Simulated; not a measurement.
# BCl+ (doublet): one geometry, many settings at distance B1–Cl2 = 4.204 Å

What do other methods and options give for BCl+ (doublet) at this geometry, and how long do they take?

Computed with an electronic-structure code, Gaussian basis. Level: the settings change from run to run.

14 further runs of the same task are left out: 14 that didn't finish.

## 1. What is computed

The geometry derives from a PBE0/def2-TZVP stationary point (not a proven minimum). One bond is set to the value named and the two fragments are kept rigid.

2 atoms, charge 1, spin multiplicity 2.

Atoms are counted from 1 here; the program's logs count them from 0.

No contacts short enough for the rule that draws bonds.

## 2. CCSD(T) on ROHF/6-31G

Input file in.yaml:

```yaml
crystal:
  periodic: [false, false, false]
  atoms:
    - {symbol: B, position_ang: [0.000000, 0.000000, 0.000000]}
    - {symbol: Cl, position_ang: [0.000000, 0.000000, 4.204000]}
basis:
  gaussian: {orbitals: 6-31G}
total_charge: 1
magnetization: {spin_polarized: false, initial_magnetization: 1}
correlation: {method: ccsd_t, electrons: outside_noble_gas, diis_vectors: 4}
accuracy: high
```

Run with:

```console
dft run in.yaml --threads 1 --pin off --events-out ev --progress --plain --max-ram 2393MiB
```

Standard output, shortened:

```text
Functional definition: HF
  name "HF"
  cite "Fock, Z. Phys. 61, 126 (1930) doi:10.1007/BF01340294"
  parent pbe
[...]
423 factors; integrals over basis functions are off by at most 4.1e-9 eV
[...]
mean field -13161.58546669 eV, -483.6793446576 hartree, gradient 1.0e-8 eV, S^2 0.750000; 8 other end points of the search recorded, 0 dependent functions left out
[...]
determinant -13161.58546669 eV, -483.6793446576 hartree, with singles and doubles -13164.01035132 eV, -483.7684575245 hartree
determinant -13161.44483236 eV, -483.6741764415 hartree, with singles and doubles -13163.86548478 eV, -483.7631337771 hartree
determinant -13161.58546669 eV, -483.6793446576 hartree, with singles and doubles -13164.01022312 eV, -483.7684528131 hartree
determinant -13161.44483236 eV, -483.6741764415 hartree, with singles and doubles -13163.86484982 eV, -483.7631104428 hartree
6 core orbitals not correlated: weight in the atoms' cores, before any rotation towards them, 1.000 or more for the frozen orbitals, at most 0.000 for the correlated occupied ones
reference -13161.58546669 eV, -483.6793446576 hartree; 5, 4 occupied and 11, 12 virtual orbitals, 423 factors
second order -1.49832847 eV of doubles, -0.00237281 eV of singles
cycle   1  -2.42475321 eV  change    3.2e-6 eV  update   3.9e-6
[...]
cycle  17  -2.42475008 eV  change   2.5e-10 eV  update  6.0e-10
perturbative correction -0.00828618 eV, -0.0003045114 hartree
Total energy: -13164.01850294 eV, -483.7687570907 hartree
```

Run time: 1.6 s. Hardware: 1 thread of AMD EPYC 7R43, shared host.

From the report: correlation -2.4330 eV; T1 0.008; largest double amplitude 0.16.

## 3. HF/STO-3G

Input file in.yaml:

```yaml
crystal:
  periodic: [false, false, false]
  atoms:
    - {symbol: B, position_ang: [0.000000, 0.000000, 0.000000]}
    - {symbol: Cl, position_ang: [0.000000, 0.000000, 4.204000]}
basis:
  gaussian: {orbitals: STO-3G}
total_charge: 1
magnetization: {spin_polarized: false, initial_magnetization: 1}
hamiltonian: {xc: hf}
output: {forces: true, orbitals: {seedname: orbitals}}
```

Same command.

Standard output, shortened:

```text
Functional definition: HF
  name "HF"
  cite "Fock, Z. Phys. 61, 126 (1930) doi:10.1007/BF01340294"
  parent pbe
[...]
148 factors; integrals over basis functions are off by at most 5.3e-6 eV
[...]
mean field -13020.43289041 eV, -478.4920831563 hartree, gradient 2.2e-6 eV, S^2 0.750000; 8 other end points of the search recorded, 0 dependent functions left out
[...]
reference -13020.43289041 eV, -478.4920831563 hartree; 11, 10 occupied and 3, 4 virtual orbitals, 148 factors
Total energy: -13020.43289041 eV, -478.4920831563 hartree
Atom 0 at     0.000000     0.000000     0.000000 Å, force     0.000000     0.000000     0.037649 eV/Å
Atom 1 at     0.000000     0.000000     4.204000 Å, force    -0.000000    -0.000000    -0.037649 eV/Å
Dipole moment:     0.000000    -0.000000    -3.243434 e Å
```

It took 0.21 s on 1 thread of AMD EPYC 7R43, shared host.

## 4. HF/def2-mTZVP

Input file in.yaml:

```yaml
crystal:
  periodic: [false, false, false]
  atoms:
    - {symbol: B, position_ang: [0.000000, 0.000000, 0.000000]}
    - {symbol: Cl, position_ang: [0.000000, 0.000000, 4.204000]}
basis:
  gaussian: {orbitals: def2-mTZVP}
total_charge: 1
magnetization: {spin_polarized: true, initial_magnetization: 1}
hamiltonian: {xc: hf}
output: {orbitals: {seedname: orbitals}}
```

Same command.

Standard output, shortened:

```text
Functional definition: HF
  name "HF"
  cite "Fock, Z. Phys. 61, 126 (1930) doi:10.1007/BF01340294"
  parent pbe
[...]
358 factors; integrals over basis functions are off by at most 4.4e-4 eV
[...]
mean field -13162.53026787 eV, -483.7140654607 hartree, gradient 8.0e-6 eV, S^2 0.756217; 3 other end points of the search recorded, 0 dependent functions left out
reference -13162.53026787 eV, -483.7140654607 hartree; 11, 10 occupied and 30, 31 virtual orbitals, 358 factors
Total energy: -13162.53026787 eV, -483.7140654607 hartree
```

It took 0.85 s on 1 thread of AMD EPYC 7R43, shared host.

From the report: ⟨S²⟩ of the determinant 0.756 (pure doublet: 0.75).

## 5. CCSD(T) on UHF/6-31++G**

Input file in.yaml:

```yaml
crystal:
  periodic: [false, false, false]
  atoms:
    - {symbol: B, position_ang: [0.000000, 0.000000, 0.000000]}
    - {symbol: Cl, position_ang: [0.000000, 0.000000, 4.204000]}
basis:
  gaussian: {orbitals: "6-31++G**", point_charges: [{charge: 0.50, position_ang: [3.345, 0.295, 0.260]}]}
total_charge: 1
magnetization: {spin_polarized: true, initial_magnetization: 1}
correlation: {method: ccsd_t, electrons: outside_noble_gas}
accuracy: high
```

The command is unchanged.

Standard output, shortened:

```text
Functional definition: HF
  name "HF"
  cite "Fock, Z. Phys. 61, 126 (1930) doi:10.1007/BF01340294"
  parent pbe
[...]
679 factors; integrals over basis functions are off by at most 4.6e-9 eV
[...]
mean field -13159.67746863 eV, -483.6092270225 hartree, gradient 9.3e-8 eV, S^2 0.755403; 26 other end points of the search recorded, 0 dependent functions left out
determinant -13159.67746863 eV, -483.6092270225 hartree, with singles and doubles -13164.67587392 eV, -483.7929150287 hartree
determinant -13159.66304451 eV, -483.6086969457 hartree, with singles and doubles -13164.66195657 eV, -483.7924035756 hartree
determinant -13159.49922614 eV, -483.6026767316 hartree, with singles and doubles -13164.49852291 eV, -483.7863974995 hartree
determinant -13156.63976057 eV, -483.4975933101 hartree, with singles and doubles -13161.06266695 eV, -483.6601321217 hartree
[...]
determinant -13159.67746863 eV, -483.6092270225 hartree, with singles and doubles -13164.61535500 eV, -483.7906909994 hartree
determinant -13159.66304451 eV, -483.6086969457 hartree, with singles and doubles -13164.60143797 eV, -483.7901795580 hartree
determinant -13159.49922614 eV, -483.6026767316 hartree, with singles and doubles -13164.43712436 eV, -483.7841411441 hartree
6 core orbitals not correlated: weight in the atoms' cores, before any rotation towards them, 1.000 or more for the frozen orbitals, at most 0.000 for the correlated occupied ones
reference -13159.67746863 eV, -483.6092270225 hartree; 5, 4 occupied and 31, 32 virtual orbitals, 679 factors
second order -3.80398183 eV of doubles, -0.00000000 eV of singles
cycle   1  -4.93788682 eV  change   -4.5e-7 eV  update   2.9e-6
[...]
cycle  18  -4.93788773 eV  change  -2.7e-10 eV  update  4.4e-10
perturbative correction -0.04501434 eV, -0.0016542464 hartree
Total energy: -13164.66037070 eV, -483.7923452961 hartree
```

It took 16 s on 1 thread of AMD EPYC 7R43, shared host.

From the report: ⟨S²⟩ of the determinant 0.755 (pure doublet: 0.75); correlation -4.9829 eV; T1 0.008; largest double amplitude 0.15.

## 6. All runs side by side

Where basis and cores are those of an earlier FCI/6-31G run (-13164.0199 eV), and the state is the same kind, the miss against it is given.

| level | correlated | functions | energy (eV) | from FCI (meV) | time |
| --- | --- | --- | --- | --- | --- |
| CCSD(T) on ROHF/6-31G | outside noble gas | 22 | -13164.0185 | 1.4 | 1.6 s |
| HF/STO-3G |  | 14 | -13020.4329 |  | 0.21 s |
| HF/def2-mTZVP |  | 41 | -13162.5303 |  | 0.85 s |
| CCSD(T) on UHF/6-31++G** (beside a point charge) | outside noble gas | 42 | -13164.6604 |  | 16 s |

## 7. Outcome

```
quantity                                                   value
    runs                                                       4
quickest                                       HF/STO-3G, 0.21 s
 slowest  CCSD(T) on UHF/6-31++G** (beside a point charge), 16 s
```

What this shows: Total energies in different bases, with other cores or another treatment of relativity can't be set against each other. CCSD(T) on UHF/6-31++G** (beside a point charge) took 76 times as long as HF/STO-3G; the jobs differ in more than the method.
